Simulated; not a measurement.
**NH₄+ (singlet): one geometry, many settings at scale of all distances = 1.758**

Aim: run NH₄+ (singlet) at one geometry under a spread of methods and options, and see what each costs and gives.

Computed with an electronic-structure code, Gaussian basis. Level: the settings change from run to run.

18 further runs of the same task are left out: 17 that didn't finish, 1 set aside as unsound or not needed.

## 1. The system

The geometry derives from a PBE0/def2-TZVP stationary point (not a proven minimum). All distances are scaled together.

5 atoms, charge 1, spin multiplicity 1.

Atoms are counted from 1 here; the program's logs count them from 0.

No contacts short enough for the rule that draws bonds.

## 2. CCSD/6-31G

in.yaml

```yaml
crystal:
  periodic: [false, false, false]
  atoms:
    - {symbol: N, position_ang: [0.000000, 0.000000, 0.000000]}
    - {symbol: H, position_ang: [1.037823, 1.041267, 1.037596]}
    - {symbol: H, position_ang: [-1.042355, -1.034137, 1.040181]}
    - {symbol: H, position_ang: [-1.035432, 1.036513, -1.044721]}
    - {symbol: H, position_ang: [1.039964, -1.043643, -1.033056]}
basis:
  gaussian: {orbitals: 6-31G}
total_charge: 1
magnetization: {spin_polarized: false}
hamiltonian: {xc: {name: PBE0}}
correlation: {method: ccsd, electrons: outside_noble_gas}
```

The run is started by

```sh
> dft run in.yaml --threads 1 --pin off --events-out ev --progress --plain --max-ram 2393MiB
```

Output, shortened:

```text
Functional definition: PBE0
  name "PBE0"
  cite "Adamo & Barone, J. Chem. Phys. 110, 6158 (1999) doi:10.1063/1.478522"
  cite "Perdew, Burke & Ernzerhof, Phys. Rev. Lett. 77, 3865 (1996) doi:10.1103/PhysRevLett.77.3865"
  parent pbe
[...]
260 factors; integrals over basis functions are off by at most 2.0e-4 eV
[...]
mean field -1532.00860215 eV, -56.3002776963 hartree, gradient 1.4e-6 eV, S^2 0.000000; 0 other end points of the search recorded, 0 dependent functions left out; unrestricted orbitals would lower it
[...]
unrestricted determinant -1523.83146557 eV, -55.9997734698 hartree, S^2 1.9139
1 core orbitals not correlated: weight in the atoms' cores, before any rotation towards them, 1.000 or more for the frozen orbitals, at most 0.000 for the correlated occupied ones
reference -1521.37242821 eV, -55.9094055134 hartree; 4, 4 occupied and 12, 12 virtual orbitals, 260 factors
second order -6.66332064 eV of doubles, -0.23172181 eV of singles
cycle   1  -5.97578073 eV  change    9.1e-1 eV  update   1.5e-1
[...]
cycle  11  -7.12228884 eV  change   -7.5e-7 eV  update   1.3e-6
WARN: the results are in doubt because among natural orbitals full CI differs from the method by -0.210 eV
Total energy: -1528.49471705 eV, -56.1711448006 hartree
In doubt: among natural orbitals full CI differs from the method by -0.210 eV
```

Run time: 0.66 s. Hardware: 1 thread of AMD EPYC 7R43, shared host.

From the report: correlation -7.1223 eV; T1 0.021; largest double amplitude 0.18. The orbitals are Kohn-Sham ones, so correlation energy and T1 don't compare with those on Hartree-Fock orbitals. The program marks this result as in doubt; its last lines say why.

## 3. CASCI(8,4)/6-31G

in.yaml, as its differences from that of step 2:

```diff
@@ -11,4 +11,3 @@
 total_charge: 1
-magnetization: {spin_polarized: false}
-hamiltonian: {xc: {name: PBE0}}
-correlation: {method: ccsd, electrons: outside_noble_gas}
+correlation: {active_space: {window: {electrons: 8, orbitals: 4}, fixed_orbitals: true}}
+scf: {lower_state_search: off}
```

Launched as before.

Output:

```text
Functional definition: HF
  name "HF"
  cite "Fock, Z. Phys. 61, 126 (1930) doi:10.1007/BF01340294"
  parent pbe
  exchange = exact_x
  correlation = 0
these checks for a lower state are left out or cut short: stability, starts, cluster_reference, orbital_swaps, neighbouring_geometries, increment
260 factors; integrals over basis functions are off by at most 2.0e-4 eV
mean field evaluation 1: about -1508.8679 eV, gradient 7.0e1 eV
mean field evaluation 2: about -1508.8675 eV, gradient 7.0e1 eV
mean field evaluation 4: about -1521.5356 eV, gradient 6.7e0 eV
mean field evaluation 8: about -1521.6542 eV, gradient 1.9e-4 eV
mean field -1521.65415495 eV, -55.9197587801 hartree, gradient 1.3e-6 eV, S^2 0.000000; 0 other end points of the search recorded, 0 dependent functions left out
reference -1521.65415495 eV, -55.9197587801 hartree; 5, 5 occupied and 12, 12 virtual orbitals, 260 factors
state -1521.65415495 eV, -55.9197587801 hartree
Total energy: -1521.65415495 eV, -55.9197587801 hartree
Checks for a lower state left out: stability, starts, cluster_reference, orbital_swaps, neighbouring_geometries, increment
```

Wall time 0.09 s (1 thread of AMD EPYC 7R43, shared host).

From the report: 1 determinant; active occupations 2.00, 2.00, 2.00, 2.00. With so small a space the active step adds no correlation: the energy is the mean field's.

## 4. CISDTQ/STO-3G

in.yaml, as its differences from that of step 3:

```diff
@@ -9,5 +9,4 @@
 basis:
-  gaussian: {orbitals: 6-31G}
+  gaussian: {orbitals: STO-3G}
 total_charge: 1
-correlation: {active_space: {window: {electrons: 8, orbitals: 4}, fixed_orbitals: true}}
-scf: {lower_state_search: off}
+correlation: {active_space: {ras: {orbitals: [5, 0, 4], electrons: 10, max_holes: 4, max_particles: 4}, fixed_orbitals: true}}
```

Launched as before.

Output:

```text
Functional definition: HF
  name "HF"
  cite "Fock, Z. Phys. 61, 126 (1930) doi:10.1007/BF01340294"
  parent pbe
  exchange = exact_x
  correlation = 0
116 factors; integrals over basis functions are off by at most 1.4e-6 eV
mean field evaluation 1: about -1488.8327 eV, gradient 5.1e1 eV
mean field evaluation 2: about -1488.7895 eV, gradient 5.1e1 eV
mean field evaluation 4: about -1500.0169 eV, gradient 2.5e0 eV
mean field evaluation 8: about -1500.0218 eV, gradient 1.2e-4 eV
mean field evaluation 16: about -1499.6579 eV, gradient 9.1e0 eV
mean field evaluation 32: about -1500.0179 eV, gradient 5.5e-1 eV
mean field -1500.02180780 eV, -55.1247846853 hartree, gradient 5.7e-7 eV, S^2 0.000000; 2 other end points of the search recorded, 0 dependent functions left out
reference -1500.02180780 eV, -55.1247846853 hartree; 5, 5 occupied and 4, 4 virtual orbitals, 116 factors
state -1507.95974197 eV, -55.4164983857 hartree
Total energy: -1507.95974197 eV, -55.4164983857 hartree
```

It took 0.54 s on 1 thread of AMD EPYC 7R43, shared host.

From the report: 2,125 determinants.

## 5. MRCISD+Q(6,6)/6-31G*

in.yaml, as its differences from that of step 4:

```diff
@@ -9,4 +9,4 @@
 basis:
-  gaussian: {orbitals: STO-3G}
+  gaussian: {orbitals: "6-31G*"}
 total_charge: 1
-correlation: {active_space: {ras: {orbitals: [5, 0, 4], electrons: 10, max_holes: 4, max_particles: 4}, fixed_orbitals: true}}
+correlation: {method: fic_mrcisd_q, electrons: outside_noble_gas, active_space: {window: {electrons: 6, orbitals: 6}, states: [{multiplicity: 1, weights: [1, 1, 1]}]}}
```

The command is unchanged.

Output, shortened:

```text
Functional definition: HF
  name "HF"
  cite "Fock, Z. Phys. 61, 126 (1930) doi:10.1007/BF01340294"
  parent pbe
[...]
441 factors; integrals over basis functions are off by at most 5.4e-8 eV
[...]
mean field -1521.79556662 eV, -55.9249555633 hartree, gradient 1.1e-6 eV, S^2 0.000000; 0 other end points of the search recorded, 0 dependent functions left out; unrestricted orbitals would lower it
reference -1521.79556662 eV, -55.9249555633 hartree; 5, 5 occupied and 18, 18 virtual orbitals, 441 factors
state -1525.65545844 eV, -56.0668039713 hartree
state -1522.04473702 eV, -55.9341124066 hartree
state -1521.31149587 eV, -55.9071662911 hartree
contracted CI cycle   1: correlation 0.00000000 eV, 0.0000000000 hartree, residual 1.71e1 eV
contracted CI cycle   2: correlation -3.62935485 eV, -0.1333763307 hartree, residual 4.37e0 eV
[...]
contracted CI cycle   5: correlation -4.26797617 eV, -0.1568452314 hartree, residual 4.78e-1 eV
contracted CI cycle   6: correlation -4.27435804 eV, -0.1570797607 hartree, residual 2.49e-1 eV
contracted CI cycle   7: correlation -4.27600322 eV, -0.1571402201 hartree, residual 1.32e-1 eV
contracted CI cycle   8: correlation -4.27645812 eV, -0.1571569373 hartree, residual 6.64e-2 eV
contracted CI cycle   9: correlation -4.27655317 eV, -0.1571604303 hartree, residual 2.80e-2 eV
contracted CI cycle  10: correlation -4.27656925 eV, -0.1571610210 hartree, residual 1.16e-2 eV
contracted CI cycle  11: correlation -4.27657201 eV, -0.1571611227 hartree, residual 4.69e-3 eV
contracted CI cycle  12: correlation -4.27657245 eV, -0.1571611388 hartree, residual 1.79e-3 eV
contracted CI cycle  13: correlation -4.27657251 eV, -0.1571611412 hartree, residual 7.08e-4 eV
state -1521.31149587 eV, -55.9071662911 hartree; corrected -1526.22536585 eV, -56.0877476824 hartree
Total energy: -1527.68940622 eV, -56.1415501735 hartree
```

It took 1.8 s on 1 thread of AMD EPYC 7R43, shared host.

From the report: 400 determinants; active occupations (of the averaged states) 1.74, 1.56, 1.53, 0.70, 0.26, 0.21.

## 6. MP2 on RHF/6-31G

in.yaml, as its differences from that of step 5:

```diff
@@ -9,4 +9,7 @@
 basis:
-  gaussian: {orbitals: "6-31G*"}
+  gaussian: {orbitals: 6-31G}
 total_charge: 1
-correlation: {method: fic_mrcisd_q, electrons: outside_noble_gas, active_space: {window: {electrons: 6, orbitals: 6}, states: [{multiplicity: 1, weights: [1, 1, 1]}]}}
+magnetization: {spin_polarized: false}
+correlation: {method: mp2, electrons: outside_noble_gas}
+scf: {lower_state_search: off}
+output: {forces: true}
```

Launched as before.

Output, shortened:

```text
Functional definition: HF
  name "HF"
  cite "Fock, Z. Phys. 61, 126 (1930) doi:10.1007/BF01340294"
  parent pbe
[...]
260 factors; integrals over basis functions are off by at most 2.0e-4 eV
[...]
mean field -1521.65415495 eV, -55.9197587801 hartree, gradient 1.3e-6 eV, S^2 0.000000; 0 other end points of the search recorded, 0 dependent functions left out; unrestricted orbitals would lower it
1 core orbitals not correlated: weight in the atoms' cores, before any rotation towards them, 1.000 or more for the frozen orbitals, at most 0.000 for the correlated occupied ones
reference -1521.65415495 eV, -55.9197587801 hartree; 4, 4 occupied and 12, 12 virtual orbitals, 260 factors
second order -6.19527280 eV of doubles, -0.00000000 eV of singles
[...]
Total energy: -1527.84942774 eV, -56.1474308560 hartree
Atom 0 at     0.000000     0.000000     0.000000 Å, force    -0.000000     0.000000     0.000002 eV/Å
Atom 1 at     1.037823     1.041267     1.037596 Å, force    -2.186708    -2.193964    -2.186230 eV/Å
Atom 2 at    -1.042355    -1.034137     1.040181 Å, force     2.196257     2.178941    -2.191677 eV/Å
Atom 3 at    -1.035432     1.036513    -1.044721 Å, force     2.181669    -2.183946     2.201241 eV/Å
Atom 4 at     1.039964    -1.043643    -1.033056 Å, force    -2.191218     2.198970     2.176663 eV/Å
Dipole moment:     0.000000    -0.000000    -0.000000 e Å
Checks for a lower state left out: starts, cluster_reference, orbital_swaps, neighbouring_geometries, increment
```

It took 0.15 s on 1 thread of AMD EPYC 7R43, shared host.

## 7. CCSD on RHF/6-31G

in.yaml, as its differences from that of step 6:

```diff
@@ -12,4 +12,3 @@
 magnetization: {spin_polarized: false}
-correlation: {method: mp2, electrons: outside_noble_gas}
+correlation: {method: ccsd, electrons: all, diis_vectors: 4}
 scf: {lower_state_search: off}
-output: {forces: true}
```

Same command.

Output, shortened:

```text
Functional definition: HF
  name "HF"
  cite "Fock, Z. Phys. 61, 126 (1930) doi:10.1007/BF01340294"
  parent pbe
[...]
260 factors; integrals over basis functions are off by at most 2.0e-4 eV
[...]
mean field -1521.65415495 eV, -55.9197587801 hartree, gradient 1.3e-6 eV, S^2 0.000000; 0 other end points of the search recorded, 0 dependent functions left out
reference -1521.65415495 eV, -55.9197587801 hartree; 5, 5 occupied and 12, 12 virtual orbitals, 260 factors
second order -6.22469303 eV of doubles, -0.00000000 eV of singles
cycle   1  -5.74789436 eV  change    4.8e-1 eV  update   1.5e-1
[...]
cycle  12  -6.89833299 eV  change   -8.1e-6 eV  update   7.0e-7
Total energy: -1528.55248794 eV, -56.1732678416 hartree
Checks for a lower state left out: stability, starts, cluster_reference, orbital_swaps, neighbouring_geometries, increment
```

It took 0.18 s on 1 thread of AMD EPYC 7R43, shared host.

From the report: correlation -6.8983 eV; T1 0.031; largest double amplitude 0.18.

## 8. MRCISD+Q(relaxed)(4,7)/6-31G

in.yaml, as its differences from that of step 7:

```diff
@@ -11,4 +11,3 @@
 total_charge: 1
-magnetization: {spin_polarized: false}
-correlation: {method: ccsd, electrons: all, diis_vectors: 4}
-scf: {lower_state_search: off}
+correlation: {method: fic_mrcisd_q_relaxed, electrons: outside_noble_gas, active_space: {window: {electrons: 4, orbitals: 7}}}
+accuracy: high
```

Launched as before.

Output, shortened:

```text
Functional definition: HF
  name "HF"
  cite "Fock, Z. Phys. 61, 126 (1930) doi:10.1007/BF01340294"
  parent pbe
[...]
403 factors; integrals over basis functions are off by at most 3.5e-9 eV
[...]
mean field -1521.65424707 eV, -55.9197621655 hartree, gradient 7.5e-8 eV, S^2 0.000000; 0 other end points of the search recorded, 0 dependent functions left out; unrestricted orbitals would lower it
reference -1521.65424707 eV, -55.9197621655 hartree; 5, 5 occupied and 12, 12 virtual orbitals, 403 factors
state -1524.96953445 eV, -56.0415967295 hartree
contracted CI cycle   1: correlation 0.00000000 eV, 0.0000000000 hartree, residual 1.25e1 eV
contracted CI cycle   2: correlation -3.01027219 eV, -0.1106254626 hartree, residual 3.77e0 eV
contracted CI cycle   3: correlation -3.39292732 eV, -0.1246877791 hartree, residual 2.41e0 eV
[...]
contracted CI cycle  19: correlation -3.55758898 eV, -0.1307389837 hartree, residual 1.10e-4 eV
contracted CI cycle  20: correlation -3.55758898 eV, -0.1307389837 hartree, residual 5.99e-5 eV
contracted CI cycle  21: correlation -3.55758898 eV, -0.1307389837 hartree, residual 3.26e-5 eV
contracted CI cycle  22: correlation -3.55758898 eV, -0.1307389837 hartree, residual 1.67e-5 eV
contracted CI cycle  23: correlation -3.55758898 eV, -0.1307389837 hartree, residual 7.00e-6 eV
contracted CI cycle  24: correlation -3.55758898 eV, -0.1307389837 hartree, residual 2.82e-6 eV
contracted CI cycle  25: correlation -3.55758898 eV, -0.1307389837 hartree, residual 1.33e-6 eV
state -1524.96953422 eV, -56.0415967211 hartree; corrected -1529.02184787 eV, -56.1905165011 hartree
state -1524.96953445 eV, -56.0415967295 hartree; corrected -1529.02184790 eV, -56.1905165019 hartree
the orbitals are reached from a further start. From the first start the search ends at -1524.96951405 eV, -56.0415959798 hartree
Total energy: -1529.02184790 eV, -56.1905165019 hartree
```

Run time: 4.3 s. Hardware: 1 thread of AMD EPYC 7R43, shared host.

From the report: 225 determinants; active occupations 1.85, 1.81, 0.17, 0.16, 0.01, 0.00, 0.00.

## 9. CCSDT on UHF/def2-mTZVP

in.yaml, as its differences from that of step 8:

```diff
@@ -9,5 +9,5 @@
 basis:
-  gaussian: {orbitals: 6-31G}
+  gaussian: {orbitals: def2-mTZVP}
 total_charge: 1
-correlation: {method: fic_mrcisd_q_relaxed, electrons: outside_noble_gas, active_space: {window: {electrons: 4, orbitals: 7}}}
-accuracy: high
+magnetization: {spin_polarized: true, initial_magnetization: 0}
+correlation: {method: ccsdt, electrons: all}
```

The command is unchanged.

Output, shortened:

```text
Functional definition: HF
  name "HF"
  cite "Fock, Z. Phys. 61, 126 (1930) doi:10.1007/BF01340294"
  parent pbe
[...]
541 factors; integrals over basis functions are off by at most 1.4e-7 eV
[...]
mean field -1524.45726609 eV, -56.0227712144 hartree, gradient 2.5e-6 eV, S^2 1.941004; 10 other end points of the search recorded, 0 dependent functions left out
determinant -1524.45726609 eV, -56.0227712144 hartree, with singles and doubles -1530.50995246 eV, -56.2452033360 hartree
determinant -1524.18375011 eV, -56.0127196878 hartree, with singles and doubles -1530.54103338 eV, -56.2463455387 hartree
determinant -1524.18076126 eV, -56.0126098494 hartree, with singles and doubles -1530.60081068 eV, -56.2485423138 hartree
determinant -1523.70331195 eV, -55.9950639108 hartree, with singles and doubles -1530.83885231 eV, -56.2572901826 hartree
[...]
determinant -1524.18076126 eV, -56.0126098494 hartree, with singles and doubles -1530.74358370 eV, -56.2537891256 hartree
determinant -1523.70331195 eV, -55.9950639108 hartree, with singles and doubles -1530.91893695 eV, -56.2602332388 hartree
determinant -1523.40834392 eV, -55.9842240359 hartree, with singles and doubles -1530.69433335 eV, -56.2519792086 hartree
determinant -1522.26322588 eV, -55.9421417241 hartree, with singles and doubles -1530.96793498 eV, -56.2620338833 hartree
reference -1524.45726609 eV, -56.0227712144 hartree; 5, 5 occupied and 26, 26 virtual orbitals, 541 factors
second order -3.76756287 eV of doubles, -0.00000000 eV of singles
cycle   1  -4.19658904 eV  change   -4.3e-1 eV  update   1.2e-1
[...]
cycle  22  -6.96855182 eV  change    1.1e-6 eV  update   2.8e-7
WARN: the results are in doubt because among natural orbitals full CI differs from the method by -0.163 eV
Total energy: -1531.42581791 eV, -56.2788607703 hartree
In doubt: among natural orbitals full CI differs from the method by -0.163 eV
```

Run time: 7 s. Hardware: 1 thread of AMD EPYC 7R43, shared host.

From the report: ⟨S²⟩ of the determinant 1.941 (pure singlet: 0.00); correlation -6.9686 eV; T1 0.162; largest double amplitude 0.19. The determinant is far from a pure spin state, so its energy mixes those of several spin states (harmless only where they are near-degenerate, as at dissociation). Mind the lines of doubt at the end of the log.

## 10. The runs in one table

Where basis and cores are those of an earlier FCI/6-31G run (-1528.9183 eV), and the state is the same kind, the miss against it is given. † marks a result that the program doubts.

```tsv
level	correlated	functions	energy (eV)	from FCI (meV)	time
CCSD/6-31G (on PBE0 orbitals) †	outside noble gas	17	-1528.4947	423.6	0.66 s
CASCI(8,4)/6-31G		17	-1521.6542	7264.1	0.09 s
CISDTQ/STO-3G	all	9	-1507.9597		0.54 s
MRCISD+Q(6,6)/6-31G* (mean of several states)	outside noble gas	23	-1527.6894		1.8 s
MP2 on RHF/6-31G	outside noble gas	17	-1527.8494	1068.8	0.15 s
CCSD on RHF/6-31G	all	17	-1528.5525		0.18 s
MRCISD+Q(relaxed)(4,7)/6-31G	outside noble gas	17	-1529.0218	-103.6	4.3 s
CCSDT on UHF/def2-mTZVP †	all	31	-1531.4258		7 s
```

## 11. Summary of results

| quantity | value |
| --- | --- |
| runs | 8 |
| quickest | CASCI(8,4)/6-31G, 0.09 s |
| slowest | CCSDT on UHF/def2-mTZVP †, 7 s |

In words: Total energies in different bases, with other cores or another treatment of relativity can't be set against each other. CCSDT on UHF/def2-mTZVP † took 78 times as long as CASCI(8,4)/6-31G; the jobs differ in more than the method. Among the correlated runs with a miss given, it spans -104 to +1069 meV. Hartree-Fock, CASSCF and CASCI lack dynamic correlation by design. Cores frozen from Kohn-Sham orbitals shift the total energy.
